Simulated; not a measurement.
Band gap of CaB6-type CaB6: levels of theory against measurement

Reference value: 1 eV (measured, temperature not stated, not corrected to a static lattice; as tabulated in Wu et al. (2004), arXiv:cond-mat/0401246).

**Question.** Which of these levels comes closest to the reference?
A. rVV10
B. PBE
C. PBE0

**Answer.** C, PBE0

```tsv
level (code)	value (eV)	cell (Å³/atom)	difference (eV)
PBE	0.00	10.19	-1.00
rVV10	0.07	10.15	-0.93
PBE0	1.06 (direct)	10.10	+0.06
G0W0@PBEsol	1.49 ± 0.002 (direct)	10.17	+0.49
```

Of the three levels at their own relaxed cells, PBE0 agrees best (+0.06 eV) and is the only one within 0.3 eV. Farthest off: PBE (-1.00 eV). No gap at all, against the measurement: PBE.

Semilocal Kohn–Sham gaps run low as a rule, and all computed values are for a static lattice, while measured ones hold electron–phonon shifts unless said otherwise. A gap of zero means that the bands touch or overlap; how far they overlap is not shown.  A ± on a computed value is a rough bar: the spread of its extrapolation, a floor set from checks against published values, or a statistical error. rVV10: the gap is read on the k mesh or supercell of the run alone and can be too large. G0W0@PBEsol: the boron position of this cell (x = 0.788) differs from later refinements and from the relaxed cells (about 0.798). PBEsol itself has a gap of 0.43 eV in this cell, while PBE has none in its relaxed one, so much of the +0.49 eV can come from the structure, and this row can't be ranked against the others. Values are at the level's own relaxed cell; G0W0@PBEsol at the measured cell. Cutoffs and k meshes differ between the levels. The program's density-functional and Hartree–Fock values are scalar-relativistic unless marked +SOC, with PAW data made under PBE.

Differences are worked out from the printed values.
